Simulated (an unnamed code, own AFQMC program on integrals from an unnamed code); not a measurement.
# AlO (doublet): quantum Monte Carlo beside coupled cluster at distance Al1–O2 = 1.748 Å, 6-31G, part 2 of 3

unnamed code, Gaussian basis, and an in-house AFQMC program on its integrals; all values are calculated; 6-31G, frozen cores. Earlier steps stand in the parts before.

## Step 12: CCSDT(Q) on ROHF

in.yaml reads:

```yaml
crystal:
  periodic: [false, false, false]
  atoms:
    - {symbol: Al, position_ang: [0.000000, 0.000000, 0.000000]}
    - {symbol: O, position_ang: [0.000000, 0.000000, 1.748000]}
basis:
  gaussian: {orbitals: 6-31G}
magnetization: {spin_polarized: false, initial_magnetization: 1}
correlation: {method: ccsdt_q, electrons: outside_noble_gas}
```

Run with:

```
dft run in.yaml --threads 1 --pin off --events-out ev --progress --plain --max-ram 24576MiB --backend cuda --devices 0, --max-vram 18GiB
```

What it wrote, shortened:

```text
Functional definition: HF
  name "HF"
  cite "Fock, Z. Phys. 61, 126 (1930) doi:10.1007/BF01340294"
  parent pbe
[...]
392 factors; integrals over basis functions are off by at most 8.7e-8 eV
[...]
mean field -8618.06908948 eV, -316.7081975014 hartree, gradient 7.4e-6 eV, S^2 0.750000; 11 other end points of the search recorded, 0 dependent functions left out
[...]
reference -8617.52841184 eV, -316.6883279645 hartree; 5, 4 occupied and 11, 12 virtual orbitals, 392 factors
second order -3.45596692 eV of doubles, -0.05469218 eV of singles
cycle   1  -3.65862361 eV  change   -1.5e-1 eV  update   1.3e-1
[...]
cycle  27  -4.74105133 eV  change    4.7e-7 eV  update   2.2e-7
perturbative correction -0.06177197 eV, -0.0022700781 hartree
Total energy: -8622.33123514 eV, -316.8648284652 hartree
```

It took 21 s on 1 × NVIDIA H100 80GB HBM3 with 1 thread of AMD EPYC 7R13 (Zen 3), shared host; peak host memory 1.5 GiB.

From the report: correlation -4.8028 eV; T1 0.135; largest double amplitude 0.16.

## Step 13: CCSDTQ on ROHF

in.yaml: that of step 12 with these lines changed.

```diff
@@ -8,2 +8,2 @@
 magnetization: {spin_polarized: false, initial_magnetization: 1}
-correlation: {method: ccsdt_q, electrons: outside_noble_gas}
+correlation: {method: ccsdtq, electrons: outside_noble_gas}
```

The command is unchanged.

What it wrote, shortened:

```text
Functional definition: HF
  name "HF"
  cite "Fock, Z. Phys. 61, 126 (1930) doi:10.1007/BF01340294"
  parent pbe
[...]
392 factors; integrals over basis functions are off by at most 8.7e-8 eV
[...]
mean field -8618.06908948 eV, -316.7081975014 hartree, gradient 7.4e-6 eV, S^2 0.750000; 11 other end points of the search recorded, 0 dependent functions left out
[...]
6 core orbitals not correlated: weight in the atoms' cores, before any rotation towards them, 1.000 or more for the frozen orbitals, at most 0.000 for the correlated occupied ones
reference -8617.52841184 eV, -316.6883279645 hartree; 5, 4 occupied and 11, 12 virtual orbitals, 392 factors
second order -3.45596692 eV of doubles, -0.05469218 eV of singles
cycle   1  -3.65862503 eV  change   -1.5e-1 eV  update   1.3e-1
[...]
cycle  29  -4.77154598 eV  change    3.1e-7 eV  update   7.4e-7
Total energy: -8622.29995782 eV, -316.8636790452 hartree
```

It took 34 s on 1 × NVIDIA H100 80GB HBM3 with 1 thread of AMD EPYC 7R13 (Zen 3), shared host; peak host memory 1.5 GiB.

From the report: correlation -4.7715 eV; T1 0.136; largest double amplitude 0.16.

## Step 14: Phaseless AFQMC, CISD trial on ROHF

It reads the integrals that the CCSD(T) run on this determinant wrote.

Run with:

```
afqmc ham --method phaseless --trial cisd --walkers 4000 --populations 20 --least-time 60 --time-step 0.005 --steps-per-block 50 --equilibration-blocks 28 --max-blocks 4000 --target-error 0.00018 --factor-cut 1e-05 --start spin_pure --seed 4291 --release-times 0.24,0.51,0.99,1.62,2.4 --release-step 0.03 --release-every 3 --taylor-order 6
```

What it wrote:

```text
orbitals 16  electrons 5 4  factors 84 of 213
reference energy -316.68832002 Eh
CCSD correlation -0.16617113 Eh in 19 cycles, weight of the determinant in the CISD state 0.6497
energy of the start -316.854493 Eh
 block  time / (1/Eh)  mean weight  energy / Eh
     1     0.250  0.9998  -316.853437
     2     0.500  1.0001  -316.854460
     3     0.750  0.9999  -316.855407
     4     1.000  1.0002  -316.856863
     5     1.250  0.9998  -316.857141
     6     1.500  0.9999  -316.857465
     7     1.750  1.0001  -316.858125
     8     2.000  1.0001  -316.859138
     9     2.250  1.0001  -316.858879
    10     2.500  0.9998  -316.859184
    19     4.750  1.0001  -316.860786
    28     7.000  0.9999  -316.863391
    37     9.250  1.0001  -316.861208
    46    11.500  0.9998  -316.860922
    55    13.750  1.0001  -316.861477
    64    16.000  0.9999  -316.861240
    73    18.250  0.9998  -316.861123
    82    20.500  0.9997  -316.860957
    91    22.750  0.9999  -316.859592
   100    25.000  0.9998  -316.859796
   109    27.250  1.0002  -316.860547
   118    29.500  0.9999  -316.862561
   127    31.750  1.0001  -316.859374
   136    34.000  1.0001  -316.860076
   145    36.250  1.0002  -316.862712
   154    38.500  1.0002  -316.859674
   163    40.750  1.0001  -316.861528
   172    43.000  1.0000  -316.860507
   181    45.250  0.9999  -316.859938
   190    47.500  0.9998  -316.859223
   199    49.750  1.0004  -316.859781
   208    52.000  0.9997  -316.861453
   217    54.250  0.9999  -316.862408
   226    56.500  1.0001  -316.860399
   235    58.750  0.9999  -316.860382
   244    61.000  1.0003  -316.861514
   253    63.250  1.0000  -316.860309
   262    65.500  1.0002  -316.861178
   271    67.750  0.9998  -316.862281
   280    70.000  0.9998  -316.859541
   289    72.250  1.0000  -316.860848
   298    74.500  1.0001  -316.863837
   307    76.750  1.0004  -316.862588
   316    79.000  0.9999  -316.862446
   325    81.250  0.9998  -316.861161
   334    83.500  0.9998  -316.861974
   343    85.750  1.0003  -316.861789
   352    88.000  1.0001  -316.860432
   361    90.250  0.9998  -316.860906
   370    92.500  0.9999  -316.862814
error from the spread of 20 populations
released: time / (1/Eh)  energy / Eh  error  mean overlap
  0.24  -316.861396  0.000182  0.9995
  0.51  -316.861520  0.000145  1.0000
  0.99  -316.861727  0.000293  0.9996
  1.62  -316.861904  0.000105  1.0014
  2.40  -316.862239  0.000131  1.0009
energy -316.861116 +/- 0.000174 Eh
```

Energy -8622.2302 ± 0.0047 eV. Caveats: constraint bias not in the error.

## Step 15: Phaseless AFQMC, CISD trial on ROHF (settings varied)

It reads the integrals that the CCSD(T) run on this determinant wrote.

Run with:

```
afqmc ham --method phaseless --trial cisd --walkers 40 --populations 1 --least-time 40 --time-step 0.005 --steps-per-block 5 --equilibration-blocks 120 --max-blocks 800 --target-error 0.00072 --factor-cut 1e-05 --start determinant --seed 4640 --release-times 0.5,1,2 --release-step 0.05 --release-every 40 --taylor-order 8
```

What it wrote:

```text
orbitals 16  electrons 5 4  factors 84 of 213
reference energy -316.68832002 Eh
CCSD correlation -0.16617113 Eh in 19 cycles, weight of the determinant in the CISD state 0.6497
energy of the start -316.854492 Eh
 block  time / (1/Eh)  mean weight  energy / Eh
     1     0.025  0.9989  -316.854049
     2     0.050  1.0023  -316.853736
     3     0.075  1.0002  -316.853442
     4     0.100  1.0004  -316.853376
     5     0.125  0.9996  -316.853402
     6     0.150  1.0009  -316.853356
     7     0.175  1.0005  -316.853720
     8     0.200  1.0011  -316.854023
     9     0.225  1.0001  -316.854620
    10     0.250  0.9983  -316.854351
    24     0.600  0.9991  -316.855468
    47     1.175  1.0014  -316.854613
    70     1.750  1.0003  -316.851185
    93     2.325  1.0016  -316.854797
   116     2.900  0.9987  -316.861181
   139     3.475  0.9999  -316.868339
   162     4.050  0.9992  -316.863781
   185     4.625  0.9990  -316.864426
   208     5.200  0.9986  -316.861351
   231     5.775  1.0005  -316.851136
   254     6.350  0.9986  -316.869100
   277     6.925  1.0011  -316.858634
   300     7.500  0.9999  -316.852521
   323     8.075  1.0002  -316.860136
   346     8.650  1.0021  -316.878766
   369     9.225  1.0012  -316.879934
   392     9.800  0.9999  -316.844993
   415    10.375  0.9972  -316.872199
   438    10.950  1.0003  -316.855949
   461    11.525  1.0014  -316.857802
   484    12.100  1.0026  -316.852870
   507    12.675  0.9993  -316.858173
   530    13.250  1.0019  -316.861359
   553    13.825  1.0021  -316.832256
   576    14.400  1.0007  -316.858429
   599    14.975  1.0005  -316.873214
   622    15.550  1.0008  -316.877429
   645    16.125  1.0010  -316.888124
   668    16.700  1.0026  -316.880258
   691    17.275  0.9978  -316.854639
   714    17.850  1.0014  -316.861303
   737    18.425  0.9993  -316.855218
   760    19.000  0.9972  -316.856149
   783    19.575  0.9980  -316.864358
   806    20.150  0.9998  -316.863197
   829    20.725  1.0021  -316.851374
   852    21.300  1.0013  -316.887024
   875    21.875  1.0007  -316.871185
   898    22.450  0.9992  -316.850159
blocks merged  error / Eh  count
     1  0.000449  800
     2  0.000612  400
     4  0.000832  200
     8  0.001119  100
    16  0.001395  50
    32  0.001801  25
    64  0.002365  12
released: time / (1/Eh)  energy / Eh  error  mean overlap
  0.50  -316.864681  0.001904  0.9721
  1.00  -316.863503  0.001869  0.9665
  2.00  -316.861816  0.002495  0.9711
energy -316.863248 +/- 0.001801 Eh
```

Hardware: 1 × NVIDIA H100 80GB HBM3 with 2 threads of AMD EPYC 7R13 (Zen 3), shared host.

Energy -8622.2882 ± 0.0490 eV. The run doesn't count as converged. Caveats: constraint bias not in the error; error not settled; error above the target. The error still grows with block length (0.0380 to 0.0644 eV), so the bar may be too small.

## Step 16: Phaseless AFQMC, CISD trial on ROHF (settings varied)

It reads the integrals that the CCSD(T) run on this determinant wrote.

Run with:

```
afqmc ham --method phaseless --trial cisd --walkers 10 --populations 1 --least-time 40 --time-step 0.5 --steps-per-block 5 --equilibration-blocks 10 --max-blocks 100 --target-error 0.00072 --factor-cut 1e-05 --start determinant --seed 3107 --taylor-order 6
```

What it wrote:

```text
orbitals 16  electrons 5 4  factors 84 of 213
reference energy -316.68832002 Eh
CCSD correlation -0.16617113 Eh in 19 cycles, weight of the determinant in the CISD state 0.6497
energy of the start -316.854492 Eh
 block  time / (1/Eh)  mean weight  energy / Eh
     1     2.500  0.9231  -316.845678
     2     5.000  0.8454  -316.850255
     3     7.500  1.1144  -316.863203
     4    10.000  1.2572  -316.844127
     5    12.500  0.9062  -316.830256
     6    15.000  1.4061  -316.841224
     7    17.500  0.8474  -316.888524
     8    20.000  1.1988  -316.826183
     9    22.500  0.9778  -316.861160
    10    25.000  1.3798  -316.848536
    11    27.500  1.1719  -316.840638
    13    32.500  0.4089  -316.860229
    15    37.500  1.0376  -316.902888
    17    42.500  0.7853  -316.875927
    19    47.500  1.5369  -316.847127
    21    52.500  0.9079  -316.849999
    23    57.500  0.7874  -316.851307
    25    62.500  0.6532  -316.870829
    27    67.500  1.7620  -316.851306
    29    72.500  0.9479  -316.831260
    31    77.500  1.1119  -316.835927
    33    82.500  1.3791  -316.856281
    35    87.500  1.3257  -316.858902
    37    92.500  0.8009  -316.868129
    39    97.500  1.0024  -316.879090
    41   102.500  0.7269  -316.826146
    43   107.500  0.9535  -316.872320
    45   112.500  0.9222  -316.832231
    47   117.500  1.1990  -316.877832
    49   122.500  1.0679  -316.862997
    51   127.500  1.3387  -316.869177
    53   132.500  0.9152  -316.878048
    55   137.500  0.8658  -316.845205
    57   142.500  1.1707  -316.898035
    59   147.500  1.2717  -316.837614
    61   152.500  0.6867  -316.856818
    63   157.500  0.6236  -316.861495
    65   162.500  1.0862  -316.833784
    67   167.500  0.7661  -316.868443
    69   172.500  1.2391  -316.877421
    71   177.500  0.9584  -316.834247
    73   182.500  1.9506  -316.852461
    75   187.500  1.0194  -316.833236
    77   192.500  1.2290  -316.887884
    79   197.500  0.7975  -316.896486
    81   202.500  1.1667  -316.883644
    83   207.500  1.1969  -316.854014
    85   212.500  1.0520  -316.849388
    87   217.500  1.4968  -316.856157
    89   222.500  1.1776  -316.846103
    91   227.500  0.6023  -316.866123
    93   232.500  1.0822  -316.885226
    95   237.500  0.7478  -316.863322
    97   242.500  0.6941  -316.875781
    99   247.500  1.0376  -316.857095
   101   252.500  1.1399  -316.870862
   103   257.500  1.7096  -316.842211
   105   262.500  0.7275  -316.869375
   107   267.500  0.6959  -316.890709
   109   272.500  0.9994  -316.876167
blocks merged  error / Eh  count
     1  0.001801  100
     2  0.001847  50
     4  0.001662  25
     8  0.001483  12
energy -316.859892 +/- 0.001847 Eh
```

Energy -8622.1969 ± 0.0503 eV. Caveats: constraint bias not in the error; walkers die often; error above the target.

## Step 17: CCSD(T) on UHF

in.yaml reads:

```yaml
crystal:
  periodic: [false, false, false]
  atoms:
    - {symbol: Al, position_ang: [0.000000, 0.000000, 0.000000]}
    - {symbol: O, position_ang: [0.000000, 0.000000, 1.748000]}
basis:
  gaussian: {orbitals: 6-31G}
magnetization: {spin_polarized: true, initial_magnetization: 1}
correlation: {method: ccsd_t, electrons: outside_noble_gas, hamiltonian_folder: ham}
```

Run with:

```
dft run in.yaml --threads 1 --pin off --events-out ev --progress --plain --max-ram 24576MiB --backend cuda --devices 0, --max-vram 18GiB
```

What it wrote, shortened:

```text
Functional definition: HF
  name "HF"
  cite "Fock, Z. Phys. 61, 126 (1930) doi:10.1007/BF01340294"
  parent pbe
[...]
213 factors; integrals over basis functions are off by at most 1.5e-4 eV
[...]
mean field -8618.09664661 eV, -316.7092102073 hartree, gradient 5.7e-6 eV, S^2 0.787159; 20 other end points of the search recorded, 0 dependent functions left out
[...]
6 core orbitals not correlated: weight in the atoms' cores, before any rotation towards them, 1.000 or more for the frozen orbitals, at most 0.000 for the correlated occupied ones
reference -8617.66306982 eV, -316.6932765540 hartree; 5, 4 occupied and 11, 12 virtual orbitals, 213 factors
second order -3.49012514 eV of doubles, -0.00000000 eV of singles
cycle   1  -4.38592730 eV  change   -3.1e-7 eV  update   3.6e-6
perturbative correction -0.15081836 eV, -0.0055424726 hartree
Total energy: -8622.19981548 eV, -316.8599988820 hartree
```

It took 14 s on 1 × NVIDIA H100 80GB HBM3 with 1 thread of AMD EPYC 7R13 (Zen 3), shared host; peak host memory 1.5 GiB.

From the report: ⟨S²⟩ of the determinant 0.787 (pure doublet: 0.75); correlation -4.5367 eV; T1 0.105; largest double amplitude 0.12.

This run also writes the integrals to the folder ham.

## Step 18: Full CI

in.yaml reads:

```yaml
hamiltonian:
  integrals:
    folder: ../ham
correlation: {method: fci}
```

Same command.

What it wrote:

```text
Functional definition: HF
  name "HF"
  cite "Fock, Z. Phys. 61, 126 (1930) doi:10.1007/BF01340294"
  parent pbe
  exchange = exact_x
  correlation = 0
reference -8617.66306982 eV, -316.6932765540 hartree; 5, 4 occupied and 11, 12 virtual orbitals, 213 factors
state -8622.29741090 eV, -316.8635854475 hartree
Total energy: -8622.29741090 eV, -316.8635854475 hartree
```

Run time: 9 s. Hardware: 1 × NVIDIA H100 80GB HBM3 with 1 thread of AMD EPYC 7R13 (Zen 3), shared host; peak host memory 1.5 GiB.

From the report: 1,989,600 determinants.

(Part 2 of 3 ends here.)
